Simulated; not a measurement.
With HSE06 in a plane-wave PAW code, MgF$_{2}$ in the rutile structure (P4_2/mnm) relaxes to a = 4.640 Å, c = 3.055 Å. Mg has 6 nearest neighbours from 1.99 Å (octahedral); F has 3 nearest neighbours from 1.99 Å (trigonal planar).

The Kohn–Sham gap is 9.40 eV (direct). The valence maximum lies at Γ and the conduction minimum at Γ.

An equation-of-state fit gives a bulk modulus of 99.6 GPa. Bader charges are Mg +1.80, F -0.90 e.

Measured, for comparison: gap (eV) 12.40 [temperature not stated; as given in Andrés Aguado, Andrés Ayuela, José M. López et al., Journal of the Physical Society of Japan (1999), arXiv:cond-mat/9901145] against 9.40. The calculation is for a static lattice.

The cell was relaxed with HSE06 under the symmetry of its start. The hybrid was solved on a coarse mesh, the path and, where they were found, the r²SCAN edge points; its band edges are the extreme levels among these.

Potentials: the later of the program's two PAW sets.
